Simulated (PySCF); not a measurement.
# B3LYP/6-31G(d) (spherical functions) run of [NH4]+ (ammonium)

What is the vertical singlet–triplet gap of [NH4]+ (ammonium) at B3LYP/6-31G* (spherical functions)? Input form: a Python script.

Program for the calculation: PySCF 2.14.0.

5 further runs of the same task are left out: 1 that didn't finish, 4 set aside as unsound or not needed. Runs told in other sessions of the task aren't counted.

**What is known from experiment.**

The rotational data for the gas-phase ion belong to the deuterated isotopologue $\mathrm{NH_3D^+}$, a prolate symmetric top. Its ground-state constant is $B_0 = 131412.1315 \pm 0.013$ MHz ($1\sigma$), from millimetre-wave action spectroscopy of ions in a 4 K trap, fitted together with earlier ro-vibrational data [2]. The $J_K = 1_0$–$0_0$ frequency, equal to $2B_0 - 4D_J$, is $262817 \pm 6$ MHz ($3\sigma$), derived from infrared laser spectra, in a discharge, of the isotopologue's $\nu_4$ band, which is an N–H stretch and not the bend that carries this label in $\mathrm{NH_4^+}$ [1]. Zero-point motion places $B_0$ slightly below the equilibrium constant.

The vibrational values come from infrared spectra of ions in ices. The $\nu_4$ bend lies near 1450 cm$^{-1}$ in unphotolysed HNCO/NH$_3$ ice warmed to 120 K [4], near 1475 cm$^{-1}$ in photolysed H$_2$O/CO$_2$/NH$_3$/O$_2$ ices at 160 K [4], and near 1490 cm$^{-1}$ in ion-irradiated H$_2$O:NH$_3$:CO ice at 13 K [3]. Differences in matrix, counterion and temperature may explain the spread. A broad feature at 3000 cm$^{-1}$ in the HNCO/NH$_3$ ice is assigned to $\nu_1$, following earlier literature, and blends with overtones and combinations [4]. That stretch is infrared-inactive in the free tetrahedral ion, so the feature is a doubtful measure of its frequency.

Sources

[1] "Improved determination of the 1(0)-0(0) rotational frequency of NH3D+ from the high resolution spectrum of the v4 infrared band" (2013, arXiv:1306.3792)
[2] "Laboratory rotational ground state transitions of NH$_3$D$^+$ and CF$^+$" (2016, arXiv:1607.02369)
[3] "Radiolysis of ammonia-containing ices by energetic, heavy and highly charged ions inside dense astrophysical environments" (2009, arXiv:0910.3595)
[4] "Origin of the 6.85 micron band near young stellar objects: The ammonium ion (NH4+) revisited" (2002, arXiv:astro-ph/0212230)

This is context; the session makes no direct comparison.

## (1) The structure to begin with

[NH4]+ has 5 atoms, charge +1, and is taken as a singlet. SMILES: `[NH4+]`. The shape is that of a GFN2-xTB optimisation.

Bond lengths: N1–H2 1.030 Å, N1–H3 1.029 Å, N1–H4 1.030 Å, N1–H5 1.030 Å. Angles: H2–N1–H3 109.5°, H2–N1–H4 109.4°, H2–N1–H5 109.5°, H3–N1–H4 109.5°, H3–N1–H5 109.4°, H4–N1–H5 109.5°.

## (2) A single-point energy at B3LYP/6-31G(d) (spherical functions)

The input, job.py:

```python
# [NH4+]
from pyscf import gto, dft

mol = gto.Mole()
mol.atom = [
    ('N', (0.000080, 0.000050, -0.000010)),
    ('H', (0.455870, -0.450720, 0.805650)),
    ('H', (-0.977900, 0.217540, 0.236550)),
    ('H', (0.024080, -0.637350, -0.808220)),
    ('H', (0.497880, 0.870480, -0.233970)),
]
mol.verbose = 3
mol.charge = 1
mol.max_memory = 1860
mol.basis = '6-31g*'
mol.build()

calc0 = dft.RKS(mol, xc='b3lyp')
calc0.conv_tol = 1e-10
calc0.grids.level = 5
calc0.kernel()
if not calc0.converged:
    calc0 = calc0.newton().run(calc0.mo_coeff, calc0.mo_occ)

e_tot = calc0.e_tot
print('E = %.10f Eh' % e_tot)
```

Command:

```sh
$ OMP_NUM_THREADS=1 python job.py
```

Output:

```text
converged SCF energy = -56.8926547432093
E = -56.8926547432 Eh
```

It took 1.6 s on 1 thread of Arm Neoverse V2, shared host; peak memory 0.19 GiB.

## (3) The triplet, same level

The input, start.xyz:

```xyz
5
H4N
N      0.000080     0.000050    -0.000010
H      0.455870    -0.450720     0.805650
H     -0.977900     0.217540     0.236550
H      0.024080    -0.637350    -0.808220
H      0.497880     0.870480    -0.233970
```

The input, run.py:

```python
from pyscf import gto, dft

mol = gto.M(
    atom='start.xyz',
    charge=1,
    basis='6-31g*',
    spin=2,
    max_memory=1860,
    verbose=4,
)

mf = dft.UKS(mol)
mf.xc = 'b3lyp'
mf.conv_tol = 1e-10
mf.grids.level = 5
mf.kernel()
if not mf.converged:
    mf = mf.newton().run(mf.mo_coeff, mf.mo_occ)

etot = mf.e_tot
print('E(%s) = %.9f' % ('B3LYP', etot))
```

Command:

```sh
$ OMP_NUM_THREADS=1 python run.py
```

Output:

```text
PySCF version 2.14.0

[INPUT] num. atoms = 5
[INPUT] num. electrons = 10
[INPUT] charge = 1
[INPUT] spin (= nelec alpha-beta = 2S) = 2
[INPUT] symmetry False subgroup None
[INPUT] Mole.unit = angstrom
[INPUT] Symbol           X                Y                Z      unit          X                Y                Z       unit  Magmom
[INPUT]  1 N      0.000080000000   0.000050000000  -0.000010000000 AA    0.000151178090   0.000094486306  -0.000018897261 Bohr   0.0
[INPUT]  2 H      0.455870000000  -0.450720000000   0.805650000000 AA    0.861469448405  -0.851737358864   1.522457852256 Bohr   0.0
[INPUT]  3 H     -0.977900000000   0.217540000000   0.236550000000 AA   -1.847963177212   0.411091021138   0.447014714766 Bohr   0.0
[INPUT]  4 H      0.024080000000  -0.637350000000  -0.808220000000 AA    0.045504605080  -1.204416945492  -1.527314448396 Bohr   0.0
[INPUT]  5 H      0.497880000000   0.870480000000  -0.233970000000 AA    0.940856842898   1.644968796911  -0.442139221364 Bohr   0.0

nuclear repulsion = 16.2800316866987
number of shells = 14
number of NR pGTOs = 43
number of NR cGTOs = 22
basis = 6-31g*
ecp = {}

******** <class 'pyscf.dft.uks.UKS'> ********
method = UKS
initial guess = minao
damping factor = 0
level_shift factor = 0
DIIS = <class 'pyscf.scf.diis.CDIIS'>
diis_start_cycle = 1
diis_space = 8
diis_damp = 0
SCF conv_tol = 1e-10
SCF conv_tol_grad = None
SCF max_cycles = 50
direct_scf = True
direct_scf_tol = 1e-13
number electrons alpha = 6  beta = 4
XC library pyscf.dft.libxc version 7.0.0
    S. Lehtola, C. Steigemann, M. J.T. Oliveira, and M. A.L. Marques.,  SoftwareX 7, 1–5 (2018)
XC functionals = b3lyp
    P. J. Stephens, F. J. Devlin, C. F. Chabalowski, and M. J. Frisch.,  J. Phys. Chem. 98, 11623 (1994)
radial grids:
    Treutler-Ahlrichs [JCP 102, 346 (1995); DOI:10.1063/1.469408] (M4) radial grids

becke partition: Becke, JCP 88, 2547 (1988); DOI:10.1063/1.454033
pruning grids: <function nwchem_prune>
grids dens level: 5
symmetrized grids: False
atomic radii adjust function: <function treutler_atomic_radii_adjust>
small_rho_cutoff = 0
Set gradient conv threshold to 1e-05
tot grids = 136280
init E= -57.115342109773
[... the frontier-level lines of each cycle are left out ...]



cycle= 1 E= -56.3166635161316  delta_E= 0.799  |g|= 0.243  |ddm|= 4.85


cycle= 2 E= -56.3246143836215  delta_E= -0.00795  |g|= 0.249  |ddm|=  1.6


cycle= 3 E= -56.3520443000955  delta_E= -0.0274  |g|= 0.00765  |ddm|= 0.509


cycle= 4 E= -56.3521110694601  delta_E= -6.68e-05  |g|= 0.00191  |ddm|= 0.052


cycle= 5 E= -56.3521346184325  delta_E= -2.35e-05  |g|= 0.00165  |ddm|= 0.0434


cycle= 6 E= -56.3521496939772  delta_E= -1.51e-05  |g|= 0.00139  |ddm|= 0.0152


cycle= 7 E= -56.3521639772016  delta_E= -1.43e-05  |g|= 0.00145  |ddm|= 0.014


cycle= 8 E= -56.3521537292499  delta_E= 1.02e-05  |g|= 0.00144  |ddm|= 0.00993


cycle= 9 E= -56.351941009494  delta_E= 0.000213  |g|= 0.0016  |ddm|= 0.22


cycle= 10 E= -56.3519258817149  delta_E= 1.51e-05  |g|= 0.00152  |ddm|= 0.021


cycle= 11 E= -56.3517458677608  delta_E= 0.00018  |g|= 0.00374  |ddm|= 0.389


cycle= 12 E= -56.351741865818  delta_E= 4e-06  |g|= 0.00486  |ddm|= 0.0271


cycle= 13 E= -56.3517526096198  delta_E= -1.07e-05  |g|= 0.000752  |ddm|= 0.0832


cycle= 14 E= -56.3517528150936  delta_E= -2.05e-07  |g|= 0.000532  |ddm|= 0.0212


cycle= 15 E= -56.3517533917977  delta_E= -5.77e-07  |g|= 0.000212  |ddm|= 0.00661


cycle= 16 E= -56.351754196697  delta_E= -8.05e-07  |g|= 0.000505  |ddm|= 0.0118


cycle= 17 E= -56.3517540054307  delta_E= 1.91e-07  |g|= 0.000188  |ddm|= 0.00941


cycle= 18 E= -56.3517540114575  delta_E= -6.03e-09  |g|= 0.000222  |ddm|= 0.00433


cycle= 19 E= -56.3517540286699  delta_E= -1.72e-08  |g|= 0.000197  |ddm|= 0.00398


cycle= 20 E= -56.3517541535886  delta_E= -1.25e-07  |g|= 0.000196  |ddm|= 0.00948


cycle= 21 E= -56.3517528472699  delta_E= 1.31e-06  |g|= 0.000181  |ddm|= 0.0171


cycle= 22 E= -56.3517501350029  delta_E= 2.71e-06  |g|= 7.62e-05  |ddm|= 0.0452


cycle= 23 E= -56.351749725717  delta_E= 4.09e-07  |g|= 4.08e-05  |ddm|= 0.0139


cycle= 24 E= -56.3517496021914  delta_E= 1.24e-07  |g|= 2.5e-05  |ddm|= 0.00975


cycle= 25 E= -56.3517495827321  delta_E= 1.95e-08  |g|= 9.83e-06  |ddm|= 0.00421


cycle= 26 E= -56.3517495821953  delta_E= 5.37e-10  |g|= 2.78e-06  |ddm|= 0.000678


cycle= 27 E= -56.3517495819252  delta_E= 2.7e-10  |g|= 1.51e-06  |ddm|= 0.000383


cycle= 28 E= -56.3517495819051  delta_E= 2e-11  |g|= 7.83e-07  |ddm|= 6.26e-05


Extra cycle  E= -56.3517495819074  delta_E= -2.3e-12  |g|= 6.56e-07  |ddm|= 1e-05
converged SCF energy = -56.3517495819074  <S^2> = 2.0019823  2S+1 = 3.0013212
E(B3LYP) = -56.351749582
```

Wall time 7.2 s (1 thread of Arm Neoverse V2, shared host); peak memory 0.2 GiB.

## (4) What came out

At B3LYP/6-31G* (spherical functions):

```
                                        quantity         value
                           singlet: total energy  -56.89265 Eh
                            singlet: HOMO energy     -22.49 eV
                            singlet: LUMO energy      -5.72 eV
                          singlet: HOMO–LUMO gap      16.77 eV
                           triplet: total energy  -56.35175 Eh
     triplet: HOMO energy (highest over α and β)      -9.22 eV
                                   triplet: ⟨S²⟩         2.002
vertical energy of the triplet above the singlet     14.719 eV
```

In words: At this shape the triplet lies 14.72 eV (339 kcal/mol) above the singlet. Mulliken charges (triplet) run from -0.19 on N1 to +0.30 on H4.
